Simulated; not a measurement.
With plane-wave PAW PBEsol, InSb in the zinc blende structure (F-43m) relaxes to a = 6.519 Å. Sb has 4 nearest neighbours from 2.82 Å (tetrahedral); In has 4 nearest neighbours from 2.82 Å (tetrahedral). Its formation energy from the elements is -0.077 eV/atom, with no fitted shifts.

Electronic character: no gap, with almost no states at the Fermi level (zero-gap or semimetallic). The screened hybrid HSE06 puts the gap at 0.37 eV (a hybrid on a coarse mesh can open a false gap in a semimetal). Gap from PBEsol with spin–orbit coupling: none (metallic).

The bulk modulus is 42.7 GPa. The relaxed-ion elastic constants in GPa are C11 = 61.2, C12 = 33.5, C44 = 27.2. The elastic constants imply a Debye temperature near 195 K.

Measured, for comparison: gap (eV) 0.26 [E0, Γ; static lattice; as given in arXiv:2302.06325] against 0.00 (0.00 with spin–orbit coupling); a (Å) 6.468 [static lattice; 0 K; as given in Daniel Mejia-Rodriguez, S. B. Trickey, Physical review. B. (2018), arXiv:1807.09216] against 6.519; B₀ (GPa) 46.1 [static lattice; 0 K; as given in Daniel Mejia-Rodriguez, S. B. Trickey, Physical review. B. (2018), arXiv:1807.09216] against 42.7. The calculation is for a static lattice.

The PBEsol relaxation kept the symmetry of its start. As this level gives no gap, shear constants depend on the k-mesh and smearing (Fermi–Dirac, 0.1 eV here). The references are the lowest solids computed at this level, not always the standard phases. Spin–orbit coupling is left out wherever it is not named.

Potentials: the later of the program's two PAW sets.
